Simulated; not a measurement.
**Question.** W (bcc (W type), Im-3m) is relaxed with LDA in a plane-wave PAW code. What lattice parameters of the conventional cell result?

**Answer.** a = 3.136 Å.

Measured, for comparison: a (Å) 3.160 [static lattice; 0 K; as given in Daniel Mejia-Rodriguez, S. B. Trickey, Physical review. B. (2018), arXiv:1807.09216] against 3.136. The calculation is for a static lattice.

Symmetry was held in the LDA relaxation. The run is not spin-polarised. Scalar-relativistic: spin–orbit coupling is off unless named, which matters more the heavier the elements.

Potentials: the earlier of the program's two PAW sets. The files were generated under PBE; for other functionals the program regenerates the frozen cores, and for LDA and PBEsol the local potential too.
